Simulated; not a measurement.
**Bulk modulus B0 of some bcc solids**

Method: Hartree–Fock (plane waves, PAW). References are measured values corrected to a static lattice.

Values in GPa.

```
solid          reference  Hartree–Fock  error (%)
------  ----------------  ------------  ---------
bcc W      312 (300–328)           336       +7.7
bcc Ba  9.34 (9.34–10.6)          5.88        -37
bcc Ta               198           227      +14.6
bcc V                161           260        +61
bcc K               3.75          2.17        -42
bcc Na               7.9          5.09        -36
```

Over these 6 solids the mean error is -5.2 %, the mean absolute error 33 % (median 36 %), and the worst case bcc V at +61 %; the value is above the reference in 3 of 6 cases.

All these references are brought to a static lattice.

Spin–orbit coupling is left out, also for the solids with elements from indium on (bcc W, bcc Ba, bcc Ta); its size isn't shown.

Exact exchange on metals is sensitive to the k mesh.

Brackets give the range of the sources taken for a reference, where it is wide; it can hold other temperatures.

Differences are worked out from the printed values.

Each level is taken at its own relaxed cell. Caveats: the cell is over a tenth larger than the published one for bcc Ba, bcc K and bcc Na, since Hartree–Fock leaves out the correlation that helps to bind these soft metals; their low bulk moduli go with it. The program's density-functional and Hartree–Fock values are scalar-relativistic unless marked +SOC, with PAW data made under PBE.

The program's runs of these crystals have no spin polarisation. Meta-GGAs and exact exchange favour moments, which can bear on bcc V.

Not in this set, of the bcc solids with a reference value in our tables and a result at some level: 5 for no value at Hartree–Fock (not run, a failed fit, an unstable or unbound cell, or a value held back for tests); 2 for sources at odds. These can be a level's best or worst cases. Solids without a released value at any level aren't counted. Layered and molecular crystals are counted apart. The metals Ce to Yb are counted apart.

References as tabulated in Levämäki et al. (2014), arXiv:1402.3671; doi:10.1021/acs.jctc.3c00612; Mejia-Rodriguez and Trickey (2018), arXiv:1807.09216.

The program is a code for electronic structure.
